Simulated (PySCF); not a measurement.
# C5H12O: calculation against experiment

**The experiment to reproduce.**

Abu-samha, Wang, Carroll, Saethre, Boerve, Phys. Chem. Chem. Phys. 2026 (oxygen 1s photoelectron spectroscopy of gaseous alcohols) lists, for the gas: O 1s binding energy of O4 538.319 eV; C 1s binding energy of C3 291.846 eV.

The runs below try to reproduce these values; the comparison stands at the end.

Compound: C5H12O.
Atom-mapped SMILES: `[CH3:1][CH2:2][CH:3]([OH:4])[CH2:5][CH3:6]` (hydrogens: H7, H8, H9 on C1; H10, H11 on C2; H12 on C3; H13 on O4; H14, H15 on C5; H16, H17, H18 on C6)

Cartesian coordinates in Å at the PBE0-D3(BJ)/def2-SVP level; atoms count from 1:
```xyz
18
C5H12O angstrom
C      2.522    0.366   -0.173
C      1.221   -0.289   -0.604
C      0.003    0.238    0.148
O      0.155    0.088    1.544
C     -1.301   -0.388   -0.338
C     -2.530    0.173    0.356
H      3.390   -0.077   -0.685
H      2.666    0.259    0.912
H      2.516    1.445   -0.397
H      1.058   -0.149   -1.687
H      1.276   -1.383   -0.449
H     -0.056    1.332   -0.008
H      0.231   -0.856    1.725
H     -1.377   -0.251   -1.431
H     -1.240   -1.481   -0.176
H     -2.651    1.247    0.142
H     -2.436    0.066    1.447
H     -3.449   -0.339    0.033
```

The PySCF runs (gas phase, on this PBE0-D3(BJ)/def2-SVP geometry; non-relativistic but for the core-level run):

| level | job | basis functions | wall time |
| --- | --- | --- | --- |
| delta-SCF UKS SCAN, pcX-2 on the ionised atom, pcseg-1 elsewhere, spin-free X2C | ΔSCF core ionisation, 4 holes | 175 | 55 s |

Hardware: an Arm Neoverse V1 with one thread, no GPU, shared host.

## Comparison

**Core binding energies.** PySCF 2.14.0, delta-SCF UKS SCAN, pcX-2 on the ionised atom, pcseg-1 elsewhere, spin-free X2C.

```json
{"level and atom": "O 1s, O4", "computed (eV)": "538.43", "measured (eV)": "538.319", "computed − measured (eV)": "+0.11"}
{"level and atom": "C 1s, C3", "computed (eV)": "291.82", "measured (eV)": "291.846", "computed − measured (eV)": "-0.03"}
```

Sources, in the order of the opening: Abu-samha, Wang, Carroll, Saethre, Boerve, Phys. Chem. Chem. Phys. 2026 (oxygen 1s photoelectron spectroscopy of gaseous alcohols). Against the first value of each row the mean signed difference is +0.04 eV and the largest in size +0.11 eV. The computed values are vertical, without vibrational structure; measured positions hang on the energy calibration. 

The geometry is computed, not the measured one. Where a level misses, the cause wasn't examined.
